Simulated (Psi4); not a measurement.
# O3 (ozone): CAM-B3LYP/pcseg-2 (sweep point 3)

What is the vertical singlet–triplet gap of O3 (ozone) at CAM-B3LYP/pcseg-2 (sweep point 3)? 

The results are computed with Psi4 1.11.

**What is known from experiment.**

Q: Where does the antisymmetric stretch lie?
A: Infrared absorption in solid neon puts ν₃ at 1039 cm⁻¹ at 6.3 K [2] and at 1040.0 cm⁻¹ at 6.5 K [3]. Ozone formed when fragments of H₂O were deposited on a substrate at 10 K absorbs at 1040 cm⁻¹ [1]. These values agree within 1 cm⁻¹, although the surroundings differ.

Q: And the symmetric stretch?
A: A weak band at 1107 cm⁻¹, seen in neon at 6.3 K after laser vaporization of amorphous Mg₂SiO₄, is assigned to ν₁; the ν₁ + ν₃ combination was not seen [2].

Q: Can these bands be compared with harmonic frequencies?
A: Not directly. They are anharmonic fundamentals, and the harmonic values lie higher, by some 50 cm⁻¹ for ν₃ and 30 cm⁻¹ for ν₁.

Q: What are the rotational constants?
A: For gaseous ¹⁷O₃, high-resolution infrared spectra give A = 3.2955, B = 0.4154 and C = 0.3682 cm⁻¹ [4]. For ¹⁶O₃ the same paper quotes 3.5000, 0.4413 and 0.3909 cm⁻¹ from earlier work [4]. Both sets belong to the (001) state, with one quantum in ν₃, and so describe neither the ground state nor the equilibrium geometry. The heavier isotope accounts for the smaller constants of ¹⁷O₃.

Q: Where is the strong ultraviolet absorption?
A: The Hartley band was found at 257 nm in ozone ice, made at 22 K by irradiating a 1:1 mixture of solid O₂ and N₂ with 1 keV electrons [5]. This is a value for a molecular solid, not for the free molecule.

Sources

[1] "Water Formation through a Quantum Tunneling Surface Reaction, OH + H2, at 10 K" (2012, arXiv:1202.1035)
[2] "Cold condensation of dust in the ISM" (2015, arXiv:1502.00388)
[3] "Separate silicate and carbonaceous solids formed from mixed atomic and molecular species diffusing in neon ice" (2020, arXiv:2002.10728)
[4] "High Resolution Infrared Spectroscopy in Support of Ozone Atmospheric Monitoring and Validation of the Potential Energy Function" (2022, doi:10.3390/molecules27030911)
[5] "Vacuum ultraviolet photoabsorption spectroscopy of space-related ices: 1 keV electron irradiation of nitrogen- and oxygen-rich ices" (2020, arXiv:2008.01783)

This is context; the session makes no direct comparison.

## 1. Starting point

O3 has 3 atoms, charge 0, and is taken as a singlet. SMILES: `O=[O+][O-]`. The shape is that of a PBE0-D4/def2-TZVP optimisation.

Bond lengths: O1–O2 1.238 Å, O2–O3 1.238 Å. Angles: O1–O2–O3 118.4°.

## 2. A single-point energy at CAM-B3LYP/pcseg-2 (sweep point 3)

Input file input.inp:

```
memory 1600 mb

molecule {
  0 1
  O      0.848700    -0.535900     0.409500
  O     -0.228900    -0.317600    -0.159400
  O     -0.619800     0.853500    -0.250100
  symmetry c1
}

set basis pcseg-2
set puream true
set scf_type pk
set dft_radial_points 99
set dft_spherical_points 590

energy("cam-b3lyp")
```

The run is started by

```console
$ psi4 input.inp input.out -n 1
```

input.out, cut to the lines that bear on the results:

```text
[...]
  Running in c1 symmetry.
[...]
  Nuclear repulsion =   70.641648328371076
[...]
  Multiplicity = 1
[...]
  Nalpha       = 12
  Nbeta        = 12
[...]
    Number of basis functions: 90
[...]
   @RKS iter   1:  -225.28396722783359   -1.66166e-01   7.59942e-03 DIIS/ADIIS
[...]
   @RKS iter   9:  -225.43580169993012   -1.19938e-08   1.72708e-07 DIIS
[...]
    Orbital Energies [Eh]
    ---------------------
    Doubly Occupied:
       1A    -19.518718     2A    -19.325681     3A    -19.325648
       4A     -1.485058     5A     -1.205662     6A     -0.861367
       7A     -0.701390     8A     -0.688971     9A     -0.677000
      10A     -0.437163    11A     -0.430279    12A     -0.417508
[...]
  @RKS Final Energy:  -225.43580169993012
   => Energetics <=
    Nuclear Repulsion Energy =             70.6416483283710761
    One-Electron Energy =                -448.9935385042688267
    Two-Electron Energy =                 171.8314130382767075
    DFT Exchange-Correlation Energy =     -18.9153245623090562
    Empirical Dispersion Energy =           0.0000000000000000
    VV10 Nonlocal Energy =                  0.0000000000000000
    Total Energy =                       -225.4358016999301242
[...]
 Multipole Moments:
 ------------------------------------------------------------------------------------
     Multipole            Electronic (a.u.)      Nuclear  (a.u.)        Total (a.u.)
 ------------------------------------------------------------------------------------
 L = 1.  Multiply by 2.5417464519 to convert [e a0] to [Debye]
 Dipole X            :         -0.1869732            0.0000000           -0.1869732
 Dipole Y            :         -0.2149938           -0.0000000           -0.2149938
 Dipole Z            :          0.0000000            0.0000000            0.0000000
 Magnitude           :                                                    0.2849234
[...]
```

Run time: 11 s. Hardware: 1 thread of AMD EPYC 7R43 (Zen 3), shared host; peak memory 0.79 GiB.

## 3. The triplet

Input file input.dat:

```
memory 1600 MB

molecule {
  0 3
  O      0.848700    -0.535900     0.409500
  O     -0.228900    -0.317600    -0.159400
  O     -0.619800     0.853500    -0.250100
  symmetry c1
}

set basis pcseg-2
set reference uks
set puream true
set scf_type pk
set dft_radial_points 99
set dft_spherical_points 590
set maxiter 150

E, wfn = energy("cam-b3lyp", return_wfn=True)
```

The run is started by

```console
$ psi4 -i input.dat -o output.dat -n 1
```

output.dat, cut to the lines that bear on the results:

```text
[...]
  Running in c1 symmetry.
[...]
  Nuclear repulsion =   70.641648328371076
[...]
  Multiplicity = 3
[...]
  Nalpha       = 13
  Nbeta        = 11
[...]
    Number of basis functions: 90
[...]
   @UKS iter   1:  -225.27939863048536   -1.61597e-01   6.24147e-03 DIIS/ADIIS
[...]
   @UKS iter  10:  -225.38643784084684   -1.40029e-08   2.63992e-07 DIIS
[...]
   @S^2 Observed:                2.014685465E+00
[...]
    Orbital Energies [Eh]
    ---------------------
    Alpha Occupied:
       1A    -19.483960     2A    -19.333561     3A    -19.333548
       4A     -1.488554     5A     -1.221499     6A     -0.891442
       7A     -0.724305     8A     -0.702464     9A     -0.692515
      10A     -0.490337    11A     -0.460847    12A     -0.460177
      13A     -0.364829
    Alpha Virtual:
      14A      0.134270    15A      0.192851    16A      0.282201
      17A      0.315295    18A      0.324385    19A      0.345589
      20A      0.390954    21A      0.399656    22A      0.414029
      23A      0.441834    24A      0.445428    25A      0.494446
[...]
  @UKS Final Energy:  -225.38643784084684
   => Energetics <=
    Nuclear Repulsion Energy =             70.6416483283710761
    One-Electron Energy =                -449.1006794418903496
    Two-Electron Energy =                 172.0280866931779258
    DFT Exchange-Correlation Energy =     -18.9554934205055190
    Empirical Dispersion Energy =           0.0000000000000000
    VV10 Nonlocal Energy =                  0.0000000000000000
    Total Energy =                       -225.3864378408468383
[...]
 Multipole Moments:
 ------------------------------------------------------------------------------------
     Multipole            Electronic (a.u.)      Nuclear  (a.u.)        Total (a.u.)
 ------------------------------------------------------------------------------------
 L = 1.  Multiply by 2.5417464519 to convert [e a0] to [Debye]
 Dipole X            :         -0.1293229            0.0000000           -0.1293229
 Dipole Y            :         -0.1486945           -0.0000000           -0.1486945
 Dipole Z            :          0.0000000            0.0000000            0.0000000
 Magnitude           :                                                    0.1970646
[...]
```

It took 16 s on 1 thread of AMD EPYC 7R43 (Zen 3), shared host; peak memory 0.8 GiB.

## 4. Outcome

At CAM-B3LYP/pcseg-2 (sweep point 3):

| quantity | value |
| --- | --- |
| singlet: total energy | -225.43580 Eh |
| singlet: dipole moment | 0.72 D |
| singlet: HOMO energy | -11.36 eV |
| singlet: LUMO energy | -3.75 eV |
| singlet: HOMO–LUMO gap | 7.61 eV |
| triplet: total energy | -225.38644 Eh |
| triplet: dipole moment | 0.50 D |
| triplet: HOMO energy (highest over α and β) | -9.93 eV |
| triplet: LUMO energy (lowest over α and β) | -5.02 eV |
| triplet: ⟨S²⟩ | 2.015 |
| vertical energy of the triplet above the singlet | 1.343 eV |

In words: At this shape the triplet lies 1.34 eV (31 kcal/mol) above the singlet.
